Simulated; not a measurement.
**AlBH₂ (triplet): trial inputs and their diagnosis at scale of all distances = 2.383**

2 inputs are run for AlBH₂ (triplet) as typed; the log has to tell whether the result can be used and what must change.

The runs use an electronic-structure code, Gaussian basis; the settings change from run to run.

14 further runs of the same task are left out: 13 that didn't finish, 1 set aside as unsound or not needed. Runs told in other sessions of the task aren't counted.

### 1 The system

The geometry derives from a PBE0/def2-TZVP stationary point (not a proven minimum). All distances are scaled together.

4 atoms, charge 0, spin multiplicity 3.

Atoms are counted from 1 here; the program's logs count them from 0.

No contacts short enough for the rule that draws bonds.

### 2 Attempt 1

in.yaml

```yaml
crystal:
  periodic: [false, false, false]
  atoms:
    - {symbol: B, position_ang: [0.000000, 0.000000, 3.262056]}
    - {symbol: Al, position_ang: [0.000000, 0.000000, -1.642818]}
    - {symbol: H, position_ang: [0.000000, 2.567949, 4.494157]}
    - {symbol: H, position_ang: [0.000000, -2.567949, 4.494157]}
basis:
  gaussian: {orbitals: 6-31G}
magnetization: {spin_polarized: false, initial_magnetization: 2}
correlation: {method: sc_nevpt2, electrons: outside_noble_gas, active_space: {window: {electrons: 2, orbitals: 5}}}
scf: {lower_state_search: full}
output: {forces: true}
```

On the command line:

```console
dft run in.yaml --threads 1 --pin off --events-out ev --progress --plain --max-ram 2393MiB
```

Standard output:

```text
Functional definition: HF
  name "HF"
  cite "Fock, Z. Phys. 61, 126 (1930) doi:10.1007/BF01340294"
  parent pbe
  exchange = exact_x
  correlation = 0
328 factors; integrals over basis functions are off by at most 3.0e-4 eV
mean field evaluation 1: about -7271.1426 eV, gradient 8.9e0 eV
mean field evaluation 2: about -7271.1532 eV, gradient 8.9e0 eV
mean field evaluation 4: about -7272.3681 eV, gradient 1.6e0 eV
mean field evaluation 8: about -7272.4528 eV, gradient 1.8e-1 eV
mean field evaluation 16: about -7272.4532 eV, gradient 1.7e-3 eV
mean field evaluation 32: about -7273.5626 eV, gradient 1.8e-4 eV
mean field evaluation 64: about -7272.2296 eV, gradient 1.1e-4 eV
mean field evaluation 96: about -7271.7721 eV, gradient 7.8e-5 eV
mean field evaluation 128: about -7272.7433 eV, gradient 4.1e0 eV
mean field evaluation 160: about -7271.7723 eV, gradient 8.3e-1 eV
mean field evaluation 192: about -7273.5618 eV, gradient 1.6e-1 eV
mean field evaluation 224: about -7273.5071 eV, gradient 9.8e-2 eV
mean field evaluation 256: about -7272.4770 eV, gradient 2.1e0 eV
mean field evaluation 288: about -7272.3526 eV, gradient 2.2e-2 eV
mean field evaluation 320: about -7268.7394 eV, gradient 1.0e1 eV
mean field evaluation 352: about -7271.6501 eV, gradient 2.8e-2 eV
mean field evaluation 384: about -7271.6502 eV, gradient 3.7e-2 eV
mean field evaluation 416: about -7273.1778 eV, gradient 2.7e0 eV
mean field evaluation 448: about -7273.5010 eV, gradient 1.4e-3 eV
mean field evaluation 480: about -7272.3576 eV, gradient 6.7e-2 eV
mean field -7273.56259479 eV, -267.2984951607 hartree, gradient 4.8e-7 eV, S^2 2.000000; 27 other end points of the search recorded, 0 dependent functions left out
reference -7272.45321880 eV, -267.2577263450 hartree; 11, 9 occupied and 15, 17 virtual orbitals, 328 factors
state -7273.56275669 eV, -267.2985011106 hartree
state -7273.56275669 eV, -267.2985011106 hartree; corrected -7275.66916667 eV, -267.3759102495 hartree
state -7273.06368220 eV, -267.2801604612 hartree
state -7273.06368220 eV, -267.2801604612 hartree; corrected -7274.75706165 eV, -267.3423910081 hartree
state -7273.56275669 eV, -267.2985011106 hartree; corrected -7275.66916667 eV, -267.3759102495 hartree
WARN: 3 active orbitals are nearly empty or full. The corrections depend on them more than the energy does, and are more stable in an active space without them
the calculation of the forces begins
Error: an active orbital is full or empty, and SC-NEVPT2 has no forces then: leave it out of the active space
```

It took 6.5 s on 1 thread of Arm Neoverse V1, shared host.

**Diagnosis.** The run stopped with an error. It says: «an active orbital is full or empty, and SC-NEVPT2 has no forces then: leave it out of the active space». Cure: drop the forces, or choose an active space whose orbitals are all partly filled.

### 3 Attempt 2

in.yaml

```yaml
crystal:
  periodic: [false, false, false]
  atoms:
    - {symbol: B, position_ang: [0.000000, 0.000000, 3.262056]}
    - {symbol: Al, position_ang: [0.000000, 0.000000, -1.642818]}
    - {symbol: H, position_ang: [0.000000, 2.567949, 4.494157]}
    - {symbol: H, position_ang: [0.000000, -2.567949, 4.494157]}
basis:
  gaussian: {orbitals: STO-3G}
magnetization: {spin_polarized: false, initial_magnetization: 2}
correlation: {active_space: {ras: {orbitals: [3, 2, 5], electrons: 28, max_holes: 2, max_particles: 2}, fixed_orbitals: true}}
```

Launched as before.

Standard output:

```text
Functional definition: HF
  name "HF"
  cite "Fock, Z. Phys. 61, 126 (1930) doi:10.1007/BF01340294"
  parent pbe
  exchange = exact_x
  correlation = 0
171 factors; integrals over basis functions are off by at most 4.1e-5 eV
mean field evaluation 1: about -7177.0142 eV, gradient 6.4e0 eV
mean field evaluation 2: about -7177.0231 eV, gradient 6.4e0 eV
mean field evaluation 4: about -7177.1817 eV, gradient 4.6e0 eV
mean field evaluation 8: about -7177.1986 eV, gradient 3.5e0 eV
mean field evaluation 16: about -7178.1808 eV, gradient 2.5e-2 eV
mean field evaluation 32: about -7177.2535 eV, gradient 1.9e-6 eV
mean field evaluation 64: about -7177.1927 eV, gradient 3.4e-2 eV
mean field evaluation 96: about -7177.6554 eV, gradient 1.5e-2 eV
mean field evaluation 128: about -7177.6933 eV, gradient 2.0e-1 eV
mean field evaluation 160: about -7178.1774 eV, gradient 3.5e-2 eV
mean field evaluation 192: about -7177.0696 eV, gradient 2.0e0 eV
mean field evaluation 224: about -7178.1628 eV, gradient 1.2e-1 eV
mean field evaluation 256: about -7178.1711 eV, gradient 2.0e-1 eV
mean field evaluation 288: about -7177.6407 eV, gradient 2.1e0 eV
mean field evaluation 320: about -7178.1808 eV, gradient 7.7e-2 eV
mean field evaluation 352: about -7177.1460 eV, gradient 1.1e1 eV
mean field evaluation 384: about -7178.1458 eV, gradient 9.5e-1 eV
mean field evaluation 416: about -7178.1721 eV, gradient 2.4e-2 eV
mean field evaluation 448: about -7178.1741 eV, gradient 1.8e-3 eV
mean field evaluation 480: about -7176.2034 eV, gradient 7.9e0 eV
mean field evaluation 512: about -7178.1712 eV, gradient 1.0e-6 eV
mean field evaluation 544: about -7178.0987 eV, gradient 2.4e0 eV
mean field -7178.18131730 eV, -263.7932978647 hartree, gradient 2.5e-6 eV, S^2 2.000000; 34 other end points of the search recorded, 0 dependent functions left out
reference -7178.18131730 eV, -263.7932978647 hartree; 11, 9 occupied and 5, 7 virtual orbitals, 171 factors
Error: 28 electrons in 10 orbitals form no window around the highest filled level of the reference
```

Wall time 1 s (1 thread of Arm Neoverse V1, shared host).

What is wrong: The run stopped with an error. The electron count of the restricted space is wrong. To mend it, count the correlated electrons again.

### 4 Summary

```csv
attempt,level,ended,cause,time
1,"NEVPT2(2,5)/6-31G",stopped by an error,"an active orbital is full or empty, and SC-NEVPT2 has no forces then: leave it out of the active space",6.5 s
2,CISD/STO-3G,stopped by an error,the electron count of the restricted space is wrong,1 s
```

2 stopped by an error.
